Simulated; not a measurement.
# B2SiH (quartet): one geometry, many settings at a displaced geometry (v1), part 2 of 2

Gaussian basis; the settings change from run to run. Earlier steps stand in the parts before.

**7. NEVPT2(3,5)/STO-3G**

The input, in.yaml:

```yaml
crystal:
  periodic: [false, false, false]
  atoms:
    - {symbol: B, position_ang: [-0.024817, -0.400806, 2.182820]}
    - {symbol: B, position_ang: [-0.025650, 0.369402, 0.801864]}
    - {symbol: Si, position_ang: [0.022314, -0.044361, -1.180219]}
    - {symbol: H, position_ang: [-0.080463, 1.572937, 0.872710]}
basis:
  gaussian: {orbitals: STO-3G}
magnetization: {spin_polarized: false, initial_magnetization: 3}
correlation: {method: sc_nevpt2, electrons: valence, active_space: {window: {electrons: 3, orbitals: 5}}}
output: {forces: true}
```

Launch:

```sh
dft run in.yaml --threads 1 --pin off --events-out ev --progress --plain --max-ram 2393MiB
```

What it wrote, shortened:

```text
Functional definition: HF
  name "HF"
  cite "Fock, Z. Phys. 61, 126 (1930) doi:10.1007/BF01340294"
  parent pbe
[...]
237 factors; integrals over basis functions are off by at most 1.8e-4 eV
[...]
mean field -9106.45835507 eV, -334.6561719695 hartree, gradient 1.7e-6 eV, S^2 3.750000; 11 other end points of the search recorded, 0 dependent functions left out
reference -9106.45835507 eV, -334.6561719695 hartree; 14, 11 occupied and 6, 9 virtual orbitals, 237 factors
state -9106.50136329 eV, -334.6577524926 hartree
state -9106.50136329 eV, -334.6577524926 hartree; corrected -9108.32222855 eV, -334.7246680565 hartree
[...]
Total energy: -9108.32222855 eV, -334.7246680565 hartree
Atom 0 at    -0.024817    -0.400806     2.182820 Å, force     0.017174     0.242899    -0.833130 eV/Å
Atom 1 at    -0.025650     0.369402     0.801864 Å, force    -0.043796     0.495311    -0.608919 eV/Å
Atom 2 at     0.022314    -0.044361    -1.180219 Å, force    -0.011300    -0.034810     1.250627 eV/Å
Atom 3 at    -0.080463     1.572937     0.872710 Å, force     0.037922    -0.703400     0.191422 eV/Å
Dipole moment:     0.006158    -0.132324    -0.025452 e Å
```

Wall time 0.54 s (1 thread of Arm Neoverse V2, shared host).

From the report: 10 determinants; active occupations 1.00, 1.00, 1.00, 0.00, 0.00.

**8. CCSD(T) on UHF/def2-SVP**

The input, in.yaml:

```yaml
crystal:
  periodic: [false, false, false]
  atoms:
    - {symbol: B, position_ang: [-0.024817, -0.400806, 2.182820]}
    - {symbol: B, position_ang: [-0.025650, 0.369402, 0.801864]}
    - {symbol: Si, position_ang: [0.022314, -0.044361, -1.180219]}
    - {symbol: H, position_ang: [-0.080463, 1.572937, 0.872710]}
basis:
  gaussian: {orbitals: def2-SVP}
magnetization: {spin_polarized: true, initial_magnetization: 3}
correlation: {method: ccsd_t, electrons: outside_noble_gas}
accuracy: high
output: {forces: true}
```

The command is unchanged.

What it wrote, shortened:

```text
Functional definition: HF
  name "HF"
  cite "Fock, Z. Phys. 61, 126 (1930) doi:10.1007/BF01340294"
  parent pbe
[...]
1059 factors; integrals over basis functions are off by at most 3.6e-9 eV
[...]
mean field -9212.10545041 eV, -338.5386311131 hartree, gradient 1.9e-8 eV, S^2 3.808639; 27 other end points of the search recorded, 0 dependent functions left out
determinant -9212.10545041 eV, -338.5386311131 hartree, with singles and doubles -9217.91041033 eV, -338.7519594556 hartree
determinant -9212.10470053 eV, -338.5386035556 hartree, with singles and doubles -9217.90537622 eV, -338.7517744553 hartree
determinant -9211.65187471 eV, -338.5219625138 hartree, with singles and doubles -9217.60860996 eV, -338.7408684965 hartree
determinant -9210.99230114 eV, -338.4977236320 hartree, with singles and doubles -9216.82664333 eV, -338.7121317528 hartree
[...]
7 core orbitals not correlated: weight in the atoms' cores, before any rotation towards them, 1.000 or more for the frozen orbitals, at most 0.000 for the correlated occupied ones
reference -9212.10545041 eV, -338.5386311131 hartree; 7, 4 occupied and 37, 40 virtual orbitals, 1059 factors
second order -4.60425760 eV of doubles, -0.00000000 eV of singles
cycle   1  -5.81170461 eV  change    5.5e-7 eV  update   6.7e-6
[...]
cycle  25  -5.81170473 eV  change   8.0e-12 eV  update   1.2e-9
perturbative correction -0.23291537 eV, -0.0085594819 hartree
[...]
Total energy: -9218.15007051 eV, -338.7607668046 hartree
Atom 0 at    -0.024817    -0.400806     2.182820 Å, force     0.008522    -0.375784     0.600910 eV/Å
Atom 1 at    -0.025650     0.369402     0.801864 Å, force    -0.003507     0.087596    -0.794302 eV/Å
Atom 2 at     0.022314    -0.044361    -1.180219 Å, force     0.005763    -0.056541     0.094217 eV/Å
Atom 3 at    -0.080463     1.572937     0.872710 Å, force    -0.010778     0.344729     0.099175 eV/Å
Dipole moment:     0.000501    -0.005042    -0.014019 e Å
```

Run time: 35 s. Hardware: 1 thread of Arm Neoverse V2, shared host; peak memory 0.3 GiB.

From the report: ⟨S²⟩ of the determinant 3.809 (pure quartet: 3.75); correlation -6.0446 eV; T1 0.039; largest double amplitude 0.07.

**9. CCSDT(Q) on UHF/STO-3G**

Edit in.yaml of step 8 so:

```diff
@@ -8,6 +8,6 @@
 basis:
-  gaussian: {orbitals: def2-SVP}
+  gaussian: {orbitals: STO-3G, point_charges: [{charge: -1.00, position_ang: [3.655, 0.885, 0.648]}]}
 magnetization: {spin_polarized: true, initial_magnetization: 3}
-correlation: {method: ccsd_t, electrons: outside_noble_gas}
-accuracy: high
+hamiltonian: {pseudopotentials: {relativity: scalar}}
+correlation: {method: ccsdt_q, electrons: outside_noble_gas, diis_vectors: 1}
 output: {forces: true}
```

Launched as before.

What it wrote, shortened:

```text
Functional definition: HF
  name "HF"
  cite "Fock, Z. Phys. 61, 126 (1930) doi:10.1007/BF01340294"
  parent pbe
[...]
343 factors; integrals over basis functions are off by at most 2.9e-8 eV
[...]
mean field -9119.45355282 eV, -335.1337366784 hartree, gradient 1.2e-6 eV, S^2 3.753948; 15 other end points of the search recorded, 0 dependent functions left out
determinant -9119.45355282 eV, -335.1337366784 hartree, with singles and doubles -9122.15456569 eV, -335.2329970707 hartree
determinant -9119.07674543 eV, -335.1198892622 hartree, with singles and doubles -9121.86440133 eV, -335.2223337271 hartree
determinant -9118.28167244 eV, -335.0906708688 hartree, with singles and doubles -9120.98541781 eV, -335.1900316784 hartree
determinant -9116.83645809 eV, -335.0375602210 hartree, with singles and doubles -9119.98101165 eV, -335.1531204331 hartree
[...]
7 core orbitals not correlated: weight in the atoms' cores, before any rotation towards them, 1.000 or more for the frozen orbitals, at most 0.000 for the correlated occupied ones
reference -9119.45355282 eV, -335.1337366784 hartree; 7, 4 occupied and 6, 9 virtual orbitals, 343 factors
second order -1.80279987 eV of doubles, -0.00000000 eV of singles
cycle   1  -2.27557996 eV  change   -4.7e-1 eV  update   8.1e-2
[...]
cycle  75  -2.80044095 eV  change    1.3e-9 eV  update   1.9e-7
perturbative correction -0.00604905 eV, -0.0002222986 hartree
[...]
Total energy: -9122.26004282 eV, -335.2368732837 hartree
Relativity: scalar
Atom 0 at    -0.024817    -0.400806     2.182820 Å, force    -0.041345     0.107664    -0.630663 eV/Å
Atom 1 at    -0.025650     0.369402     0.801864 Å, force     0.056780     0.328303    -0.489569 eV/Å
Atom 2 at     0.022314    -0.044361    -1.180219 Å, force     0.055112    -0.035371     1.037266 eV/Å
Atom 3 at    -0.080463     1.572937     0.872710 Å, force    -0.040620    -0.380350     0.138992 eV/Å
Dipole moment:     0.111220    -0.081376    -0.113520 e Å
```

Wall time 18 s (1 thread of Arm Neoverse V2, shared host).

From the report: ⟨S²⟩ of the determinant 3.754 (pure quartet: 3.75); correlation -2.8065 eV; T1 0.035; largest double amplitude 0.06.

**10. CCSD(T) on ROHF/cc-pVDZ**

The input, in.yaml:

```yaml
crystal:
  periodic: [false, false, false]
  atoms:
    - {symbol: B, position_ang: [-0.024817, -0.400806, 2.182820]}
    - {symbol: B, position_ang: [-0.025650, 0.369402, 0.801864]}
    - {symbol: Si, position_ang: [0.022314, -0.044361, -1.180219]}
    - {symbol: H, position_ang: [-0.080463, 1.572937, 0.872710]}
basis:
  gaussian: {orbitals: cc-pVDZ}
magnetization: {spin_polarized: false, initial_magnetization: 3}
correlation: {method: ccsd_t, electrons: all}
accuracy: high
output: {forces: true}
```

Same command.

What it wrote, shortened:

```text
Functional definition: HF
  name "HF"
  cite "Fock, Z. Phys. 61, 126 (1930) doi:10.1007/BF01340294"
  parent pbe
[...]
1099 factors; integrals over basis functions are off by at most 3.9e-9 eV
[...]
mean field -9215.75984065 eV, -338.6729274774 hartree, gradient 3.5e-8 eV, S^2 3.750000; 18 other end points of the search recorded, 0 dependent functions left out
[...]
determinant -9215.75984065 eV, -338.6729274774 hartree, with singles and doubles -9222.01520046 eV, -338.9028077104 hartree
determinant -9215.31160654 eV, -338.6564551777 hartree, with singles and doubles -9221.73101904 eV, -338.8923642360 hartree
determinant -9214.68717397 eV, -338.6335077042 hartree, with singles and doubles -9220.90072223 eV, -338.8618513909 hartree
determinant -9214.11669585 eV, -338.6125430200 hartree, with singles and doubles -9220.81586871 eV, -338.8587330815 hartree
[...]
determinant -9215.31160654 eV, -338.6564551777 hartree, with singles and doubles -9221.73870425 eV, -338.8926466621 hartree
reference -9215.75984065 eV, -338.6729274774 hartree; 14, 11 occupied and 37, 40 virtual orbitals, 1099 factors
second order -4.96468768 eV of doubles, -0.08869648 eV of singles
cycle   1  -6.25947700 eV  change   -1.9e-7 eV  update   7.6e-6
[...]
cycle  22  -6.25947771 eV  change   6.6e-10 eV  update   3.0e-9
perturbative correction -0.24670172 eV, -0.0090661210 hartree
[...]
Total energy: -9222.26602008 eV, -338.9120251614 hartree
Atom 0 at    -0.024817    -0.400806     2.182820 Å, force     0.008098    -0.456406     0.763702 eV/Å
Atom 1 at    -0.025650     0.369402     0.801864 Å, force    -0.003724     0.127997    -0.777889 eV/Å
Atom 2 at     0.022314    -0.044361    -1.180219 Å, force     0.010063    -0.091407    -0.093846 eV/Å
Atom 3 at    -0.080463     1.572937     0.872710 Å, force    -0.014437     0.419816     0.108032 eV/Å
Dipole moment:     0.000769    -0.005181    -0.028732 e Å
```

It took 1.9 min on 1 thread of Arm Neoverse V2, shared host; peak memory 0.46 GiB.

From the report: correlation -6.5062 eV; T1 0.025; largest double amplitude 0.06.

**11. All runs side by side**

```tsv
level	correlated	functions	energy (eV)	time
CCSD/STO-3G (on B3LYP orbitals)	outside noble gas	20	-9109.1309	2.6 s
CCSD on UHF/6-31G* (beside a point charge)	valence	51	-9220.9577	13 s
CCSDT/6-31G (on r2SCAN orbitals)	valence	33	-9218.3170	64 s
MRCISD+Q(relaxed)(5,4)/6-31G (lowest root of an average)	outside noble gas	33	-9218.2870	1.4 s
BCCD on UHF/def2-SVP	outside noble gas	51	-9217.9033	1.2 s
NEVPT2(3,5)/STO-3G	valence	20	-9108.3222	0.54 s
CCSD(T) on UHF/def2-SVP	outside noble gas	51	-9218.1501	35 s
CCSDT(Q) on UHF/STO-3G (beside a point charge, relativity set)	outside noble gas	20	-9122.2600	18 s
CCSD(T) on ROHF/cc-pVDZ	all	51	-9222.2660	1.9 min
```

**12. Results**

The summary covers parts 1 to 2.

```
quantity                             value
    runs                                 9
quickest        NEVPT2(3,5)/STO-3G, 0.54 s
 slowest  CCSD(T) on ROHF/cc-pVDZ, 1.9 min
```

**Reading.** Total energies in different bases, with other cores or another treatment of relativity can't be set against each other. CCSD(T) on ROHF/cc-pVDZ took 206 times as long as NEVPT2(3,5)/STO-3G; the jobs differ in more than the method.
